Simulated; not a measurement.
# BHO (singlet): correlated methods under varied settings at distance B1–O2 = 1.485 Å

What do other methods and options give for BHO (singlet) at this geometry, and how long do they take?

The runs use an electronic-structure code, Gaussian basis; the settings change from run to run.

22 further runs of the same task are left out: 8 for a known fault of the program, 8 that didn't finish, 6 set aside as unsound or not needed.

### 1 What is computed

The geometry derives from a PBE0/def2-TZVP stationary point (not a proven minimum). One bond is set to the value named and the two fragments are kept rigid.

3 atoms, charge 0, spin multiplicity 1.

Atoms are counted from 1 here; the program's logs count them from 0.

Bond lengths: B1–O2 1.485 Å, B1–H3 1.173 Å. Angles: O2–B1–H3 180.0°.

### 2 MP2 on UHF/6-31G*

The input, in.yaml:

```yaml
crystal:
  periodic: [false, false, false]
  atoms:
    - {symbol: B, position_ang: [0.000000, 0.000000, 0.104098]}
    - {symbol: O, position_ang: [0.000000, 0.000000, -1.380902]}
    - {symbol: H, position_ang: [0.000000, 0.000000, 1.276805]}
basis:
  gaussian: {orbitals: "6-31G*"}
magnetization: {spin_polarized: true, initial_magnetization: 0}
correlation: {method: mp2, electrons: outside_noble_gas}
```

Run with:

```
$ dft run in.yaml --threads 1 --pin off --events-out ev --progress --plain --max-ram 2393MiB
```

Standard output:

```text
Functional definition: HF
  name "HF"
  cite "Fock, Z. Phys. 61, 126 (1930) doi:10.1007/BF01340294"
  parent pbe
  exchange = exact_x
  correlation = 0
300 factors; integrals over basis functions are off by at most 7.7e-4 eV
mean field evaluation 1: about -2717.6390 eV, gradient 3.3e1 eV
mean field evaluation 2: about -2717.6403 eV, gradient 3.3e1 eV
mean field evaluation 4: about -2722.8640 eV, gradient 2.0e0 eV
mean field evaluation 8: about -2722.9026 eV, gradient 2.4e-5 eV
mean field evaluation 16: about -2720.1226 eV, gradient 7.1e-4 eV
mean field evaluation 32: about -2722.8829 eV, gradient 3.8e-1 eV
mean field evaluation 64: about -2722.8709 eV, gradient 1.4e0 eV
mean field -2722.90260496 eV, -100.0648250827 hartree, gradient 1.3e-6 eV, S^2 0.000000; 7 other end points of the search recorded, 0 dependent functions left out
2 core orbitals not correlated: weight in the atoms' cores, before any rotation towards them, 1.000 or more for the frozen orbitals, at most 0.000 for the correlated occupied ones
reference -2722.90260496 eV, -100.0648250827 hartree; 5, 5 occupied and 25, 25 virtual orbitals, 300 factors
second order -7.90487809 eV of doubles, -0.00000000 eV of singles
Total energy: -2730.80748305 eV, -100.3553239944 hartree
```

Wall time 0.85 s (1 thread of Intel Xeon Platinum 8375C at 2.90GHz, shared host).

From the report: ⟨S²⟩ of the determinant 0.000 (pure singlet: 0.00).

### 3 MRCISD+Q(relaxed)(4,2)/6-31G

The input, in.yaml:

```yaml
crystal:
  periodic: [false, false, false]
  atoms:
    - {symbol: B, position_ang: [0.000000, 0.000000, 0.104098]}
    - {symbol: O, position_ang: [0.000000, 0.000000, -1.380902]}
    - {symbol: H, position_ang: [0.000000, 0.000000, 1.276805]}
basis:
  gaussian: {orbitals: 6-31G}
correlation: {method: fic_mrcisd_q_relaxed, electrons: outside_noble_gas, active_space: {window: {electrons: 4, orbitals: 2}}}
```

The command is unchanged.

Standard output, cut to the lines that bear on the results:

```text
Functional definition: HF
  name "HF"
  cite "Fock, Z. Phys. 61, 126 (1930) doi:10.1007/BF01340294"
  parent pbe
[...]
233 factors; integrals over basis functions are off by at most 2.3e-4 eV
[...]
mean field -2722.09325044 eV, -100.0350818527 hartree, gradient 1.0e-5 eV, S^2 0.000000; 0 other end points of the search recorded, 0 dependent functions left out
reference -2722.09325044 eV, -100.0350818527 hartree; 7, 7 occupied and 13, 13 virtual orbitals, 233 factors
state -2722.09325044 eV, -100.0350818527 hartree
contracted CI cycle   1: correlation 0.00000000 eV, 0.0000000000 hartree, residual 2.07e1 eV
contracted CI cycle   2: correlation -4.98211907 eV, -0.1830894987 hartree, residual 4.34e0 eV
contracted CI cycle   3: correlation -5.40535084 eV, -0.1986429794 hartree, residual 2.10e0 eV
contracted CI cycle   4: correlation -5.49041170 eV, -0.2017689084 hartree, residual 8.73e-1 eV
contracted CI cycle   5: correlation -5.50686910 eV, -0.2023737067 hartree, residual 2.94e-1 eV
contracted CI cycle   6: correlation -5.50860850 eV, -0.2024376285 hartree, residual 9.26e-2 eV
contracted CI cycle   7: correlation -5.50877154 eV, -0.2024436202 hartree, residual 3.17e-2 eV
contracted CI cycle   8: correlation -5.50878964 eV, -0.2024442852 hartree, residual 1.06e-2 eV
contracted CI cycle   9: correlation -5.50879185 eV, -0.2024443664 hartree, residual 3.29e-3 eV
contracted CI cycle  10: correlation -5.50879204 eV, -0.2024443733 hartree, residual 1.05e-3 eV
contracted CI cycle  11: correlation -5.50879206 eV, -0.2024443741 hartree, residual 3.35e-4 eV
contracted CI cycle  12: correlation -5.50879206 eV, -0.2024443742 hartree, residual 1.20e-4 eV
state -2722.09325044 eV, -100.0350818527 hartree; corrected -2728.22063772 eV, -100.2602591819 hartree
WARN: 2 active orbitals are nearly empty or full. The corrections depend on them more than the energy does, and are more stable in an active space without them
Total energy: -2728.22063772 eV, -100.2602591819 hartree
```

Wall time 0.42 s (1 thread of Intel Xeon Platinum 8375C at 2.90GHz, shared host).

From the report: 1 determinant; active occupations 2.00, 2.00. The report marks this result as in doubt.

### 4 CCSD/6-31G

in.yaml, as its differences from that of step 3:

```diff
@@ -8,2 +8,5 @@
   gaussian: {orbitals: 6-31G}
-correlation: {method: fic_mrcisd_q_relaxed, electrons: outside_noble_gas, active_space: {window: {electrons: 4, orbitals: 2}}}
+magnetization: {spin_polarized: true, initial_magnetization: 0}
+hamiltonian: {xc: {name: PBE0}}
+correlation: {method: ccsd, electrons: outside_noble_gas, diis_vectors: 4}
+scf: {lower_state_search: full}
```

Launched as before.

Standard output, cut to the lines that bear on the results:

```text
Functional definition: PBE0
  name "PBE0"
  cite "Adamo & Barone, J. Chem. Phys. 110, 6158 (1999) doi:10.1063/1.478522"
  cite "Perdew, Burke & Ernzerhof, Phys. Rev. Lett. 77, 3865 (1996) doi:10.1103/PhysRevLett.77.3865"
  parent pbe
[...]
233 factors; integrals over basis functions are off by at most 2.3e-4 eV
[...]
mean field -2734.36070506 eV, -100.4859024949 hartree, gradient 1.9e-7 eV, S^2 0.000000; 0 other end points of the search recorded, 0 dependent functions left out
2 core orbitals not correlated: weight in the atoms' cores, before any rotation towards them, 1.000 or more for the frozen orbitals, at most 0.000 for the correlated occupied ones
reference -2721.73766861 eV, -100.0220144612 hartree; 5, 5 occupied and 13, 13 virtual orbitals, 233 factors
second order -6.90495310 eV of doubles, -0.32289064 eV of singles
cycle   1  -5.20665036 eV  change     2.0e0 eV  update   2.4e-1
[...]
cycle  12  -6.16399411 eV  change    1.9e-6 eV  update   2.9e-6
Total energy: -2727.90166272 eV, -100.2485370666 hartree
```

Wall time 0.75 s (1 thread of Intel Xeon Platinum 8375C at 2.90GHz, shared host).

From the report: ⟨S²⟩ of the determinant 0.000 (pure singlet: 0.00); correlation -6.1640 eV; T1 0.014; largest double amplitude 0.10. The orbitals are Kohn-Sham ones, so correlation energy and T1 don't compare with those on Hartree-Fock orbitals.

### 5 MP2 on RHF/6-31G

The input, in.yaml:

```yaml
crystal:
  periodic: [false, false, false]
  atoms:
    - {symbol: B, position_ang: [0.000000, 0.000000, 0.104098]}
    - {symbol: O, position_ang: [0.000000, 0.000000, -1.380902]}
    - {symbol: H, position_ang: [0.000000, 0.000000, 1.276805]}
basis:
  gaussian: {orbitals: 6-31G}
magnetization: {spin_polarized: false}
correlation: {method: mp2, electrons: all}
```

The command is unchanged.

Standard output:

```text
Functional definition: HF
  name "HF"
  cite "Fock, Z. Phys. 61, 126 (1930) doi:10.1007/BF01340294"
  parent pbe
  exchange = exact_x
  correlation = 0
233 factors; integrals over basis functions are off by at most 2.3e-4 eV
mean field evaluation 1: about -2716.7680 eV, gradient 4.5e1 eV
mean field evaluation 2: about -2716.7699 eV, gradient 4.5e1 eV
mean field evaluation 4: about -2722.0629 eV, gradient 2.4e0 eV
mean field evaluation 8: about -2722.0932 eV, gradient 1.5e-1 eV
mean field -2722.09325044 eV, -100.0350818527 hartree, gradient 1.0e-5 eV, S^2 0.000000; 0 other end points of the search recorded, 0 dependent functions left out
reference -2722.09325044 eV, -100.0350818527 hartree; 7, 7 occupied and 13, 13 virtual orbitals, 233 factors
second order -6.17067979 eV of doubles, -0.00000000 eV of singles
Total energy: -2728.26393023 eV, -100.2618501524 hartree
```

Wall time 0.12 s (1 thread of Intel Xeon Platinum 8375C at 2.90GHz, shared host).

### 6 CCSD(T) on RHF/6-31G

in.yaml, as its differences from that of step 5:

```diff
@@ -9,2 +9,4 @@
 magnetization: {spin_polarized: false}
-correlation: {method: mp2, electrons: all}
+correlation: {method: ccsd_t, electrons: outside_noble_gas}
+scf: {lower_state_search: full}
+output: {forces: true}
```

Launched as before.

Standard output, cut to the lines that bear on the results:

```text
Functional definition: HF
  name "HF"
  cite "Fock, Z. Phys. 61, 126 (1930) doi:10.1007/BF01340294"
  parent pbe
[...]
233 factors; integrals over basis functions are off by at most 2.3e-4 eV
[...]
mean field -2722.09325044 eV, -100.0350818527 hartree, gradient 1.0e-5 eV, S^2 0.000000; 0 other end points of the search recorded, 0 dependent functions left out
2 core orbitals not correlated: weight in the atoms' cores, before any rotation towards them, 1.000 or more for the frozen orbitals, at most 0.000 for the correlated occupied ones
reference -2722.09325044 eV, -100.0350818527 hartree; 5, 5 occupied and 13, 13 virtual orbitals, 233 factors
second order -6.11101824 eV of doubles, -0.00000000 eV of singles
cycle   1  -5.18995298 eV  change    9.2e-1 eV  update   2.0e-1
[...]
cycle  11  -5.92759197 eV  change    5.4e-6 eV  update   2.0e-6
perturbative correction -0.36512796 eV, -0.0134182052 hartree
[...]
Total energy: -2728.38597037 eV, -100.2663350447 hartree
Atom 0 at     0.000000     0.000000     0.104098 Å, force     0.000000     0.000000    -9.520727 eV/Å
Atom 1 at     0.000000     0.000000    -1.380902 Å, force     0.000000     0.000000     9.215662 eV/Å
Atom 2 at     0.000000     0.000000     1.276805 Å, force    -0.000000    -0.000000     0.305065 eV/Å
Dipole moment:    -0.000000    -0.000000     0.623452 e Å
```

It took 0.39 s on 1 thread of Intel Xeon Platinum 8375C at 2.90GHz, shared host.

From the report: correlation -6.2927 eV; T1 0.047; largest double amplitude 0.10.

### 7 CCSDT on UHF/cc-pVDZ

The input, in.yaml:

```yaml
crystal:
  periodic: [false, false, false]
  atoms:
    - {symbol: B, position_ang: [0.000000, 0.000000, 0.104098]}
    - {symbol: O, position_ang: [0.000000, 0.000000, -1.380902]}
    - {symbol: H, position_ang: [0.000000, 0.000000, 1.276805]}
basis:
  gaussian: {orbitals: cc-pVDZ, point_charges: [{charge: 1.00, position_ang: [3.490, 0.680, 0.592]}]}
magnetization: {spin_polarized: true, initial_magnetization: 0}
correlation: {method: ccsdt, electrons: all}
```

Same command.

Standard output, cut to the lines that bear on the results:

```text
Functional definition: HF
  name "HF"
  cite "Fock, Z. Phys. 61, 126 (1930) doi:10.1007/BF01340294"
  parent pbe
[...]
546 factors; integrals over basis functions are off by at most 2.0e-7 eV
[...]
mean field -2723.01853764 eV, -100.0690855301 hartree, gradient 8.2e-6 eV, S^2 0.390910; 13 other end points of the search recorded, 0 dependent functions left out
determinant -2723.01853764 eV, -100.0690855301 hartree, with singles and doubles -2731.26981499 eV, -100.3723143798 hartree
determinant -2722.98015036 eV, -100.0676748233 hartree, with singles and doubles -2731.30459078 eV, -100.3735923662 hartree
determinant -2720.63147274 eV, -99.9813625130 hartree, with singles and doubles -2726.88757105 eV, -100.2112698852 hartree
determinant -2720.17885838 eV, -99.9647292421 hartree, with singles and doubles -2726.43186503 eV, -100.1945229981 hartree
determinant -2723.01853764 eV, -100.0690855301 hartree, with singles and doubles -2731.30195272 eV, -100.3734954197 hartree
determinant -2722.98015036 eV, -100.0676748233 hartree, with singles and doubles -2731.30389229 eV, -100.3735666974 hartree
reference -2722.98015036 eV, -100.0676748233 hartree; 7, 7 occupied and 26, 26 virtual orbitals, 546 factors
second order -8.39136431 eV of doubles, -0.00000000 eV of singles
cycle   1  -7.57817107 eV  change    8.1e-1 eV  update   2.1e-1
[...]
cycle  18  -8.80985820 eV  change    6.2e-7 eV  update   4.8e-7
Total energy: -2731.79000856 eV, -100.3914311407 hartree
```

It took 28 s on 1 thread of Intel Xeon Platinum 8375C at 2.90GHz, shared host; peak memory 0.29 GiB.

From the report: ⟨S²⟩ of the determinant 0.000 (pure singlet: 0.00); correlation -8.8099 eV; T1 0.036; largest double amplitude 0.12.

### 8 All runs side by side

Where basis and cores are those of an earlier FCI/6-31G run (-2728.4348 eV), and the state is the same kind, the miss against it is given. † marks a result that the program doubts.

```csv
level,correlated,functions,energy (eV),from FCI (meV),time
MP2 on UHF/6-31G*,outside noble gas,32,-2730.8075,,0.85 s
"MRCISD+Q(relaxed)(4,2)/6-31G †",outside noble gas,20,-2728.2206,214.2,0.42 s
CCSD/6-31G (on PBE0 orbitals),outside noble gas,20,-2727.9017,533.1,0.75 s
MP2 on RHF/6-31G,all,20,-2728.2639,,0.12 s
CCSD(T) on RHF/6-31G,outside noble gas,20,-2728.3860,48.8,0.39 s
CCSDT on UHF/cc-pVDZ (beside a point charge),all,33,-2731.7900,,28 s
```

### 9 What came out

| quantity | value |
| --- | --- |
| runs | 6 |
| quickest | MP2 on RHF/6-31G, 0.12 s |
| slowest | CCSDT on UHF/cc-pVDZ (beside a point charge), 28 s |

What this shows: Total energies in different bases, with other cores or another treatment of relativity can't be set against each other. CCSDT on UHF/cc-pVDZ (beside a point charge) took 229 times as long as MP2 on RHF/6-31G; the jobs differ in more than the method. Among the correlated runs with a miss given, it spans +49 to +533 meV. Cores frozen from Kohn-Sham orbitals shift the total energy.
